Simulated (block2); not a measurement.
**O3 (ozone): DMRG/STO-6G**

Aim: the vertical singlet–triplet gap of O3 (ozone) at DMRG/STO-6G, from 2 runs. Input form: a Python script.

The calculation is run with block2 0.5.4.

2 further runs of the same task are left out: 2 set aside as unsound or not needed.

### 1 The structure to begin with

O3: 3 atoms, total charge 0, spin state singlet. As SMILES, `O=[O+][O-]`. The coordinates come from a PBE0-D4/def2-TZVP relaxation.

Bond lengths: O1–O2 1.238 Å, O2–O3 1.238 Å. Angles: O1–O2–O3 118.4°.

### 2 The energy at DMRG/STO-6G

File job.py:

```python
import numpy as np
from pyscf import cc, dft, gto, mcscf, mp, scf
from pyblock2._pyscf.ao2mo import integrals as itg
from pyblock2.driver.core import DMRGDriver, SymmetryTypes

geom = """
O      1.60381056    -1.01270423     0.77384285
O     -0.43255831    -0.60017702    -0.30122234
O     -1.17125225     1.61288125    -0.47262050
"""
mol = gto.M(
    atom=geom,
    basis="sto-6g",
    unit="bohr",
    verbose=4,
    max_memory=2000,
)
print("basis functions                = %d" % (mol.nao))
mf = scf.RHF(mol)
mf.conv_tol = 1e-10
mf.max_cycle = 200
mf.kernel()
if not mf.converged:
    mf = mf.newton().run(mf.mo_coeff, mf.mo_occ)
print(f"E(SCF)                         = {mf.e_tot:.10f}")
# single-reference ladder for comparison
ref = mf
pt = mp.MP2(ref, frozen=3).run()
mycc = cc.CCSD(ref, frozen=3)
mycc.max_cycle = 150
mycc.kernel()
print("MP2 total energy               = %.10f" % (pt.e_tot))
if mycc.converged:
    print("CCSD total energy              = %.10f" % (mycc.e_tot))
    print("E(CCSD(T))                     = %.10f" % (mycc.e_tot + mycc.ccsd_t()))
    print(f"T1                             = {mycc.get_t1_diagnostic():.4f}")
# a few density functionals on the same geometry and basis
ks = dft.RKS(mol, xc="lda,vwn5").set(conv_tol=1e-9, verbose=3).run()
if ks.converged:
    print(f"E(SVWN5)                       = {ks.e_tot:.8f}")
ks = dft.RKS(mol, xc="m06l").set(conv_tol=1e-9, verbose=3).run()
if ks.converged:
    print("E(M06-L)                       = %.8f" % (ks.e_tot))
ks = dft.RKS(mol, xc="blyp").set(conv_tol=1e-9, verbose=3).run()
if ks.converged:
    print("E(BLYP)                        = %.8f" % (ks.e_tot))
ks = dft.RKS(mol, xc="revpbe").set(conv_tol=1e-9, verbose=3).run()
if ks.converged:
    print(f"E(revPBE)                      = {ks.e_tot:.8f}")
# rotate to MP2 natural orbitals
occ_no, mo = mcscf.addons.make_natural_orbitals(mp.MP2(mf, frozen=3).run())
mf.mo_coeff = mo
ncas, n_elec, spin, ecore, h1e, g2e, orb_sym = itg.get_rhf_integrals(mf, ncore=3, ncas=12, pg_symm=False, g2e_symm=1)
driver = DMRGDriver(scratch="./tmp", symm_type=SymmetryTypes.SU2, stack_mem=1500 << 20, n_threads=1)
# order the orbitals along the chain
idx = driver.orbital_reordering(h1e, g2e, method="fiedler")
print("orbital order:", idx.tolist())
h1e = h1e[np.ix_(idx, idx)]
g2e = g2e[np.ix_(idx, idx, idx, idx)]
orb_sym = np.array(orb_sym)[idx]
driver.initialize_system(n_sites=ncas, n_elec=n_elec, spin=spin, orb_sym=orb_sym)
mpo = driver.get_qc_mpo(h1e=h1e, g2e=g2e, ecore=ecore, iprint=1)
occs = np.array([1.7] * 9 + [0.3] * 3)[idx]
ket = driver.get_random_mps(tag="GS", bond_dim=50, nroots=1, occs=occs)
bond_dims = [50] * 3 + [75] * 3 + [100] * 3
noises = [0.0001] * 3 + [0.0001] * 3 + [1e-05] * 3 + [0]
thrds = [1e-07] * 9
e = driver.dmrg(mpo, ket, n_sweeps=15, tol=1e-06, bond_dims=bond_dims, noises=noises, thrds=thrds, iprint=1)
ms, dws, es = driver.get_dmrg_results()
print("max discarded weight           = %.3e" % (dws[-1]))
print("E(final)                       = %.10f" % (e))
dm1 = driver.get_1pdm(ket)
print("natural occupations            =", np.round(np.linalg.eigvalsh(dm1)[::-1], 5).tolist())
c_act = mf.mo_coeff[:, 3:15][:, idx]
dm_ao = c_act @ dm1 @ c_act.T + 2 * mf.mo_coeff[:, :3] @ mf.mo_coeff[:, :3].T
print("dipole moment (debye)          =", np.round(scf.hf.dip_moment(mol, dm_ao, verbose=0), 4).tolist())
print("largest bipartite entropy      = %.4f" % (max(driver.get_bipartite_entanglement(ket))))
# FCI check
ci = mcscf.CASCI(mf, 12, (9, 9))
ci.fix_spin_(ss=0)
ci.fcisolver.conv_tol = 1e-10
ci.fcisolver.max_cycle = 200
ci.kernel()
print("E(FCI)                         = %.10f" % (ci.e_tot))
```

The run is started by

```sh
python job.py
```

Output:

```text
[INPUT] verbose = 4
[INPUT] num. atoms = 3
[INPUT] num. electrons = 24
[INPUT] charge = 0
[INPUT] spin (= nelec alpha-beta = 2S) = 0
[INPUT] symmetry False subgroup None
[INPUT] Mole.unit = bohr
[INPUT] Symbol           X                Y                Z      unit          X                Y                Z       unit  Magmom
[INPUT]  1 O      0.848699998985  -0.535899999918   0.409500001053 AA    1.603810560000  -1.012704230000   0.773842850000 Bohr   0.0
[INPUT]  2 O     -0.228900000046  -0.317600001502  -0.159399997748 AA   -0.432558310000  -0.600177020000  -0.301222340000 Bohr   0.0
[INPUT]  3 O     -0.619799998939   0.853500001420  -0.250099998014 AA   -1.171252250000   1.612881250000  -0.472620500000 Bohr   0.0

nuclear repulsion = 70.6416483512956
number of shells = 9
number of NR pGTOs = 90
number of NR cGTOs = 15
basis = sto-6g
ecp = {}
CPU time:         0.61
basis functions                = 15

******** <class 'pyscf.scf.hf.RHF'> ********
method = RHF
initial guess = minao
damping factor = 0
level_shift factor = 0
DIIS = <class 'pyscf.scf.diis.CDIIS'>
diis_start_cycle = 1
diis_space = 8
diis_damp = 0
SCF conv_tol = 1e-10
SCF conv_tol_grad = None
SCF max_cycles = 200
direct_scf = True
direct_scf_tol = 1e-13
chkfile to save SCF result = tmpdhmn0x6b
max_memory 2000 MB (current use 109 MB)
Set gradient conv threshold to 1e-05
Initial guess from minao.
init E= -224.026860138057
  HOMO = -0.271731246836244  LUMO = -0.10687548055938  gap/eV = 4.48595
cycle= 1 E= -223.249808831612  delta_E= 0.777  |g|= 0.751  |ddm|= 2.93
  HOMO = -0.29596144207185  LUMO = 0.073270583291694  gap/eV = 10.04732
cycle= 2 E= -223.365817610117  delta_E= -0.116  |g|= 0.387  |ddm|= 1.18
  HOMO = -0.335739668874006  LUMO = 0.10353274975431  gap/eV = 11.95321
cycle= 3 E= -223.407999896385  delta_E= -0.0422  |g|= 0.0299  |ddm|= 0.394
  HOMO = -0.33675870593975  LUMO = 0.109693299532169  gap/eV = 12.14858
cycle= 4 E= -223.408735409027  delta_E= -0.000736  |g|= 0.00951  |ddm|= 0.0879
  HOMO = -0.33794979613391  LUMO = 0.108661182674659  gap/eV = 12.15290
cycle= 5 E= -223.408824871172  delta_E= -8.95e-05  |g|= 0.00389  |ddm|= 0.0292
  HOMO = -0.338726093811025  LUMO = 0.109244243019162  gap/eV = 12.18989
cycle= 6 E= -223.408840098669  delta_E= -1.52e-05  |g|= 0.000566  |ddm|= 0.0146
  HOMO = -0.33877199072405  LUMO = 0.109257537620028  gap/eV = 12.19150
cycle= 7 E= -223.408840303999  delta_E= -2.05e-07  |g|= 9.81e-05  |ddm|= 0.0015
  HOMO = -0.338775308109762  LUMO = 0.10926873682931  gap/eV = 12.19190
cycle= 8 E= -223.408840307696  delta_E= -3.7e-09  |g|= 4.61e-05  |ddm|= 0.000195
  HOMO = -0.338777243107602  LUMO = 0.109275474485802  gap/eV = 12.19214
cycle= 9 E= -223.408840308626  delta_E= -9.29e-10  |g|= 3.72e-06  |ddm|= 8.38e-05
  HOMO = -0.338777249030472  LUMO = 0.109274344577833  gap/eV = 12.19210
cycle= 10 E= -223.408840308635  delta_E= -9.09e-12  |g|= 1.21e-06  |ddm|= 9.35e-06
  HOMO = -0.338777292547699  LUMO = 0.109274386945251  gap/eV = 12.19211
Extra cycle  E= -223.408840308636  delta_E= -1.25e-12  |g|= 6.21e-07  |ddm|= 2.41e-06
converged SCF energy = -223.408840308636
E(SCF)                         = -223.4088403086

******** <class 'pyscf.mp.mp2.RMP2'> ********
nocc = 9, nmo = 12
frozen orbitals 3
max_memory 2000 MB (current use 123 MB)
E(RMP2) = -223.62068930723  E_corr = -0.211848998593523
E(SCS-RMP2) = -223.623994582248  E_corr = -0.215154273612094
E_corr(same-spin) = -0.0450744515770769
E_corr(oppo-spin) = -0.166774547016446

******** <class 'pyscf.cc.ccsd.CCSD'> ********
CC2 = 0
CCSD nocc = 9, nmo = 12
frozen orbitals 3
max_cycle = 150
direct = 0
conv_tol = 1e-07
conv_tol_normt = 1e-05
diis_space = 6
diis_start_cycle = 0
diis_start_energy_diff = 1e+09
max_memory 2000 MB (current use 124 MB)
Init t2, MP2 energy = -223.620689302945  E_corr(MP2) -0.211848994308481
Init E_corr(CCSD) = -0.211848994308658
cycle = 1  E_corr(CCSD) = -0.210152818535656  dE = 0.00169617577  norm(t1,t2) = 0.0689966
cycle = 2  E_corr(CCSD) = -0.220696757793268  dE = -0.0105439393  norm(t1,t2) = 0.0399719
cycle = 3  E_corr(CCSD) = -0.221822121141336  dE = -0.00112536335  norm(t1,t2) = 0.0228931
cycle = 4  E_corr(CCSD) = -0.227132871677228  dE = -0.00531075054  norm(t1,t2) = 0.0148253
cycle = 5  E_corr(CCSD) = -0.22716177283425  dE = -2.8901157e-05  norm(t1,t2) = 0.00228917
cycle = 6  E_corr(CCSD) = -0.227058058782347  dE = 0.000103714052  norm(t1,t2) = 0.000773439
cycle = 7  E_corr(CCSD) = -0.227086650405273  dE = -2.85916229e-05  norm(t1,t2) = 0.000409243
cycle = 8  E_corr(CCSD) = -0.227087587826256  dE = -9.37420983e-07  norm(t1,t2) = 0.000208465
cycle = 9  E_corr(CCSD) = -0.22707392801223  dE = 1.3659814e-05  norm(t1,t2) = 0.000129073
cycle = 10  E_corr(CCSD) = -0.227079268484899  dE = -5.34047267e-06  norm(t1,t2) = 5.36777e-05
cycle = 11  E_corr(CCSD) = -0.227082071320092  dE = -2.80283519e-06  norm(t1,t2) = 2.46496e-05
cycle = 12  E_corr(CCSD) = -0.227083528098064  dE = -1.45677797e-06  norm(t1,t2) = 6.12786e-06
cycle = 13  E_corr(CCSD) = -0.22708324350566  dE = 2.84592404e-07  norm(t1,t2) = 2.83224e-06
cycle = 14  E_corr(CCSD) = -0.227083160249891  dE = 8.32557686e-08  norm(t1,t2) = 1.29334e-06
CCSD converged
E(CCSD) = -223.635923468886  E_corr = -0.227083160249891
MP2 total energy               = -223.6206893072
CCSD total energy              = -223.6359234689
CCSD(T) correction = -0.0174822244930124
E(CCSD(T))                     = -223.6534056934
T1                             = 0.0253
radial grids:
    Treutler-Ahlrichs [JCP 102, 346 (1995); DOI:10.1063/1.469408] (M4) radial grids

becke partition: Becke, JCP 88, 2547 (1988); DOI:10.1063/1.454033
pruning grids: <function nwchem_prune at 0xff7fa8c34180>
grids dens level: 3
symmetrized grids: False
atomic radii adjust function: <function treutler_atomic_radii_adjust at 0xff7fa8c34680>
tot grids = 42248
converged SCF energy = -222.867036383972
E(SVWN5)                       = -222.86703638
radial grids:
    Treutler-Ahlrichs [JCP 102, 346 (1995); DOI:10.1063/1.469408] (M4) radial grids

becke partition: Becke, JCP 88, 2547 (1988); DOI:10.1063/1.454033
pruning grids: <function nwchem_prune at 0xff7fa8c34180>
grids dens level: 3
symmetrized grids: False
atomic radii adjust function: <function treutler_atomic_radii_adjust at 0xff7fa8c34680>
tot grids = 42248
converged SCF energy = -224.544346744269
E(M06-L)                       = -224.54434674
radial grids:
    Treutler-Ahlrichs [JCP 102, 346 (1995); DOI:10.1063/1.469408] (M4) radial grids

becke partition: Becke, JCP 88, 2547 (1988); DOI:10.1063/1.454033
pruning grids: <function nwchem_prune at 0xff7fa8c34180>
grids dens level: 3
symmetrized grids: False
atomic radii adjust function: <function treutler_atomic_radii_adjust at 0xff7fa8c34680>
tot grids = 42248
converged SCF energy = -224.439668044133
E(BLYP)                        = -224.43966804
radial grids:
    Treutler-Ahlrichs [JCP 102, 346 (1995); DOI:10.1063/1.469408] (M4) radial grids

becke partition: Becke, JCP 88, 2547 (1988); DOI:10.1063/1.454033
pruning grids: <function nwchem_prune at 0xff7fa8c34180>
grids dens level: 3
symmetrized grids: False
atomic radii adjust function: <function treutler_atomic_radii_adjust at 0xff7fa8c34680>
tot grids = 42248
converged SCF energy = -224.457170528128
E(revPBE)                      = -224.45717053

******** <class 'pyscf.mp.mp2.RMP2'> ********
nocc = 9, nmo = 12
frozen orbitals 3
max_memory 2000 MB (current use 170 MB)
E(RMP2) = -223.62068930723  E_corr = -0.211848998593523
E(SCS-RMP2) = -223.623994582248  E_corr = -0.215154273612094
E_corr(same-spin) = -0.0450744515770769
E_corr(oppo-spin) = -0.166774547016446
orbital order: [8, 9, 6, 2, 0, 4, 1, 3, 5, 7, 10, 11]
integral symmetrize error =  0.0
integral cutoff error =  0.0
mpo terms =      12275

Build MPO | Nsites =    12 | Nterms =      12275 | Algorithm = FastBIP | Cutoff = 1.00e-20
 Site =     0 /    12 .. Mmpo =    14 DW = 0.00e+00 NNZ =       14 SPT = 0.0000 Tmvc = 0.001 T = 0.003
 Site =     1 /    12 .. Mmpo =    46 DW = 0.00e+00 NNZ =      215 SPT = 0.6661 Tmvc = 0.001 T = 0.003
 Site =     2 /    12 .. Mmpo =    68 DW = 0.00e+00 NNZ =      429 SPT = 0.8629 Tmvc = 0.001 T = 0.004
 Site =     3 /    12 .. Mmpo =    98 DW = 0.00e+00 NNZ =      724 SPT = 0.8914 Tmvc = 0.001 T = 0.004
 Site =     4 /    12 .. Mmpo =   136 DW = 0.00e+00 NNZ =     1048 SPT = 0.9214 Tmvc = 0.001 T = 0.005
 Site =     5 /    12 .. Mmpo =   182 DW = 0.00e+00 NNZ =     1362 SPT = 0.9450 Tmvc = 0.001 T = 0.005
 Site =     6 /    12 .. Mmpo =   136 DW = 0.00e+00 NNZ =     5510 SPT = 0.7774 Tmvc = 0.001 T = 0.008
 Site =     7 /    12 .. Mmpo =    98 DW = 0.00e+00 NNZ =     1051 SPT = 0.9211 Tmvc = 0.000 T = 0.003
 Site =     8 /    12 .. Mmpo =    68 DW = 0.00e+00 NNZ =      727 SPT = 0.8909 Tmvc = 0.000 T = 0.002
 Site =     9 /    12 .. Mmpo =    46 DW = 0.00e+00 NNZ =      429 SPT = 0.8629 Tmvc = 0.000 T = 0.001
 Site =    10 /    12 .. Mmpo =    14 DW = 0.00e+00 NNZ =      215 SPT = 0.6661 Tmvc = 0.000 T = 0.001
 Site =    11 /    12 .. Mmpo =     1 DW = 0.00e+00 NNZ =       14 SPT = 0.0000 Tmvc = 0.000 T = 0.000
Ttotal =      0.040 Tmvc-total = 0.008 MPO bond dimension =   182 MaxDW = 0.00e+00
NNZ =        11738 SIZE =        97060 SPT = 0.8791

Rank =     0 Ttotal =      0.041 MPO method = FastBipartite bond dimension =     182 NNZ =        11738 SIZE =        97060 SPT = 0.8791

Sweep =    0 | Direction =  forward | Bond dimension =   50 | Noise =  1.00e-04 | Dav threshold =  1.00e-07
Time elapsed =      0.637 | E =    -223.5640560588 | DW = 2.05271e-07

Sweep =    1 | Direction = backward | Bond dimension =   50 | Noise =  1.00e-04 | Dav threshold =  1.00e-07
Time elapsed =      1.279 | E =    -223.6492777733 | DE = -8.52e-02 | DW = 7.42163e-07

Sweep =    2 | Direction =  forward | Bond dimension =   50 | Noise =  1.00e-04 | Dav threshold =  1.00e-07
Time elapsed =      1.914 | E =    -223.6566914633 | DE = -7.41e-03 | DW = 7.22595e-06

Sweep =    3 | Direction = backward | Bond dimension =   75 | Noise =  1.00e-04 | Dav threshold =  1.00e-07
Time elapsed =      2.706 | E =    -223.6570314377 | DE = -3.40e-04 | DW = 8.16693e-07

Sweep =    4 | Direction =  forward | Bond dimension =   75 | Noise =  1.00e-04 | Dav threshold =  1.00e-07
Time elapsed =      3.576 | E =    -223.6570387796 | DE = -7.34e-06 | DW = 2.86008e-06

Sweep =    5 | Direction = backward | Bond dimension =   75 | Noise =  1.00e-04 | Dav threshold =  1.00e-07
Time elapsed =      4.435 | E =    -223.6570456426 | DE = -6.86e-06 | DW = 1.59428e-06

Sweep =    6 | Direction =  forward | Bond dimension =  100 | Noise =  1.00e-05 | Dav threshold =  1.00e-07
Time elapsed =      5.489 | E =    -223.6570549846 | DE = -9.34e-06 | DW = 1.36545e-07

Sweep =    7 | Direction = backward | Bond dimension =  100 | Noise =  1.00e-05 | Dav threshold =  1.00e-07
Time elapsed =      6.672 | E =    -223.6570579573 | DE = -2.97e-06 | DW = 8.44742e-08

Sweep =    8 | Direction =  forward | Bond dimension =  100 | Noise =  1.00e-05 | Dav threshold =  1.00e-07
Time elapsed =      7.806 | E =    -223.6570581609 | DE = -2.04e-07 | DW = 2.23882e-07

Sweep =    9 | Direction = backward | Bond dimension =  100 | Noise =  0.00e+00 | Dav threshold =  1.00e-07
Time elapsed =      8.868 | E =    -223.6570583998 | DE = -2.39e-07 | DW = 2.13016e-08

max discarded weight           = 2.130e-08
E(final)                       = -223.6570583998
natural occupations            = [1.99857, 1.99765, 1.99704, 1.99204, 1.98946, 1.96687, 1.96309, 1.95397, 1.70794, 0.32746, 0.05734, 0.04857]
dipole moment (debye)          = [-0.1208, -0.1676, -0.0841]
largest bipartite entropy      = 0.5141

******** <class 'pyscf.mcscf.casci.CASCI'> ********
CAS (9e+9e, 12o), ncore = 3, nvir = 0
natorb = False
canonicalization = True
sorting_mo_energy = False
max_memory 2000 MB (current use 304 MB)
******** <class 'pyscf.fci.addons.SpinPenaltyFCISolver'> ********
max. cycles = 200
conv_tol = 1e-10
davidson only = True
linear dependence = 1e-12
level shift = 0.001
max iter space = 12
max_memory 2000 MB
nroots = 1
pspace_size = 400
spin = None
Density matrix diagonal elements [1.99838335 1.99698801 1.9975901  1.99122414 1.98667682 1.95701849
 1.95585548 1.95021662 1.70794483 0.33848437 0.06642229 0.05319549]
CASCI converged
CASCI E = -223.657058589083  E(CI) = -86.1701001120335  S^2 = 0.0000000
E(FCI)                         = -223.6570585891
```

Run time: 15 s. Hardware: 1 thread of Arm Neoverse V1, shared host; peak memory 0.29 GiB.

(Part 1 of 2 ends here.)
